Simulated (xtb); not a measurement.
xtb input (GFN1-xTB):

```bash
xtb mol.xyz --gfn 1 --sp --chrg 0 --uhf 1
```
mol.xyz:
```
9

C      1.22893590    -0.26528729    -0.08447538
C     -0.06793587     0.15138831     0.51035141
N     -1.18685885     0.17356122    -0.32737126
H      1.58451835     0.43047252    -0.86144879
H      2.00333855    -0.32675537     0.68054974
H      1.15411148    -1.25146100    -0.55780425
H     -0.08027742     0.88914559     1.30293866
H     -2.06767242     0.33444452     0.13855511
H     -1.25200667    -0.60738096    -0.96644782
```

Output:

```
-----------------------------------------------------------
     |                   =====================                   |
     |                           x T B                           |
     |                   =====================                   |
     |                         S. Grimme                         |
     |          Mulliken Center for Theoretical Chemistry        |
     |                    University of Bonn                     |
      -----------------------------------------------------------

   xtb is free software: you can redistribute it and/or modify it under
   the terms of the GNU Lesser General Public License as published by
   the Free Software Foundation, either version 3 of the License, or
   (at your option) any later version.

   xtb is distributed in the hope that it will be useful,
   but WITHOUT ANY WARRANTY; without even the implied warranty of
   MERCHANTABILITY or FITNESS FOR A PARTICULAR PURPOSE.  See the
   GNU Lesser General Public License for more details.

   Cite this work as:
   * C. Bannwarth, E. Caldeweyher, S. Ehlert, A. Hansen, P. Pracht,
     J. Seibert, S. Spicher, S. Grimme, WIREs Comput. Mol. Sci., 2020, 11,
     e01493. DOI: 10.1002/wcms.1493

   for GFN2-xTB:
   * C. Bannwarth, S. Ehlert and S. Grimme., J. Chem. Theory Comput., 2019,
     15, 1652-1671. DOI: 10.1021/acs.jctc.8b01176
   for GFN1-xTB:
   * S. Grimme, C. Bannwarth, P. Shushkov, J. Chem. Theory Comput., 2017,
     13, 1989-2009. DOI: 10.1021/acs.jctc.7b00118
   for GFN0-xTB:
   * P. Pracht, E. Caldeweyher, S. Ehlert, S. Grimme, ChemRxiv, 2019, preprint.
     DOI: 10.26434/chemrxiv.8326202.v1
   for GFN-FF:
   * S. Spicher and S. Grimme, Angew. Chem. Int. Ed., 2020, 59, 15665-15673.
     DOI: 10.1002/anie.202004239

   for ALPB and GBSA implicit solvation:
   * S. Ehlert, M. Stahn, S. Spicher, S. Grimme, J. Chem. Theory Comput.,
     2021, 17, 4250-4261. DOI: 10.1021/acs.jctc.1c00471

   for ddCOSMO and CPCM-X implicit solvation:
   * M. Stahn, S. Ehlert, S. Grimme, J. Phys. Chem. A,
     2023, XX, XXXX-XXXX. DOI: 10.1021/acs.jpca.3c04382

   for DFT-D4:
   * E. Caldeweyher, C. Bannwarth and S. Grimme, J. Chem. Phys., 2017,
     147, 034112. DOI: 10.1063/1.4993215
   * E. Caldeweyher, S. Ehlert, A. Hansen, H. Neugebauer, S. Spicher,
     C. Bannwarth and S. Grimme, J. Chem. Phys., 2019, 150, 154122.
     DOI: 10.1063/1.5090222
   * E. Caldeweyher, J.-M. Mewes, S. Ehlert and S. Grimme, Phys. Chem. Chem. Phys.
     2020, 22, 8499-8512. DOI: 10.1039/D0CP00502A

   for sTDA-xTB:
   * S. Grimme and C. Bannwarth, J. Chem. Phys., 2016, 145, 054103.
     DOI: 10.1063/1.4959605

   in the mass-spec context:
   * V. Asgeirsson, C. Bauer and S. Grimme, Chem. Sci., 2017, 8, 4879.
[...]
        24                          0.5288791              14.3915
      -------------------------------------------------------------
                  HL-Gap            0.1700516 Eh            4.6273 eV
             Fermi-level           -0.2875526 Eh           -7.8247 eV

 SCC (total)                   0 d,  0 h,  0 min,  0.009 sec
 SCC setup                      ...        0 min,  0.000 sec (  2.512%)
 Dispersion                     ...        0 min,  0.000 sec (  0.977%)
 classical contributions        ...        0 min,  0.000 sec (  0.580%)
 integral evaluation            ...        0 min,  0.002 sec ( 23.627%)
 iterations                     ...        0 min,  0.002 sec ( 26.202%)
 molecular gradient             ...        0 min,  0.004 sec ( 42.309%)
 printout                       ...        0 min,  0.000 sec (  3.499%)

         :::::::::::::::::::::::::::::::::::::::::::::::::::::
         ::                     SUMMARY                     ::
         :::::::::::::::::::::::::::::::::::::::::::::::::::::
         :: total energy             -10.599276806306 Eh    ::
         :: gradient norm              0.013298445680 Eh/a0 ::
         :: HOMO-LUMO gap              4.627338247524 eV    ::
         ::.................................................::
         :: SCC energy               -10.731605512884 Eh    ::
         :: -> electrostatic           0.013019202085 Eh    ::
         :: repulsion energy           0.134246718748 Eh    ::
         :: dispersion energy         -0.001918012169 Eh    ::
         :: halogen bond corr.         0.000000000000 Eh    ::
         :: add. restraining           0.000000000000 Eh    ::
         :: total charge               0.000000000000 e     ::
         :::::::::::::::::::::::::::::::::::::::::::::::::::::

           -------------------------------------------------
          |                Property Printout                |
           -------------------------------------------------

    * Orbital Energies and Occupations

         #    Occupation            Energy/Eh            Energy/eV
      -------------------------------------------------------------
         1        2.0000           -0.7595213             -20.6676
         2        2.0000           -0.6280267             -17.0895
         3        2.0000           -0.5890779             -16.0296
         4        2.0000           -0.5663010             -15.4098
         5        2.0000           -0.5299747             -14.4213
         6        2.0000           -0.5155183             -14.0280
         7        2.0000           -0.4899134             -13.3312
         8        2.0000           -0.4749677             -12.9245
         9        2.0000           -0.4498234             -12.2403
        10        1.0000           -0.2901462              -7.8953 (HOMO)
        11                         -0.1200947              -3.2679 (LUMO)
        12                         -0.1160907              -3.1590
        13                         -0.0830676              -2.2604
        14                         -0.0521598              -1.4193
        15                         -0.0478917              -1.3032
        16                         -0.0403595              -1.0982
        17                          0.1589722               4.3259
        18                          0.1927155               5.2441
Note: The following floating-point exceptions are signalling: IEEE_DENORMAL
normal termination of xtb
        19                          0.2412726               6.5654
        20                          0.2708602               7.3705
        21                          0.3130320               8.5180
       ...                                ...                  ...
        24                          0.5288791              14.3915
      -------------------------------------------------------------
                  HL-Gap            0.1700516 Eh            4.6273 eV
             Fermi-level           -0.2875526 Eh           -7.8247 eV

  Mulliken/CM5 charges         n(s)   n(p)   n(d)
     1C    -0.07844 -0.21901   1.003  3.075  0.000
     2C    -0.00788 -0.01125   1.035  2.972  0.000
     3N    -0.40260 -0.85639   1.438  3.964  0.000
     4H     0.03033  0.08207   0.970  0.000  0.000
     5H     0.02369  0.07557   0.976  0.000  0.000
     6H     0.01971  0.07272   0.980  0.000  0.000
     7H     0.01060  0.07456   0.989  0.000  0.000
     8H     0.20304  0.39160   0.797  0.000  0.000
     9H     0.20155  0.39012   0.798  0.000  0.000

Wiberg/Mayer (AO) data.
largest (>0.10) Wiberg bond orders for each atom

 ---------------------------------------------------------------------------
     #   Z sym  total        # sym  WBO       # sym  WBO       # sym  WBO
 ---------------------------------------------------------------------------
     1   6 C    3.997 --     2 C    1.053     5 H    0.985     6 H    0.979
                             4 H    0.959
     2   6 C    3.381 --     3 N    1.265     1 C    1.053     7 H    0.985
     3   7 N    3.181 --     2 C    1.265     9 H    0.941     8 H    0.940
     4   1 H    1.005 --     1 C    0.959
     5   1 H    1.011 --     1 C    0.985
     6   1 H    1.012 --     1 C    0.979
     7   1 H    1.007 --     2 C    0.985
     8   1 H    0.973 --     3 N    0.940
     9   1 H    0.972 --     3 N    0.941
 ---------------------------------------------------------------------------

Topologies differ in total number of bonds
Writing topology from bond orders to xtbtopo.mol

 dipole moment from electron density (au)
     X       Y       Z
  -0.4489  -0.3096  -0.1312  total (Debye):    1.426

           -------------------------------------------------
          | TOTAL ENERGY              -10.599276806306 Eh   |
          | GRADIENT NORM               0.013298445680 Eh/α |
          | HOMO-LUMO GAP               4.627338247524 eV   |
           -------------------------------------------------

------------------------------------------------------------------------
------------------------------------------------------------------------
 total:
 SCF:
```
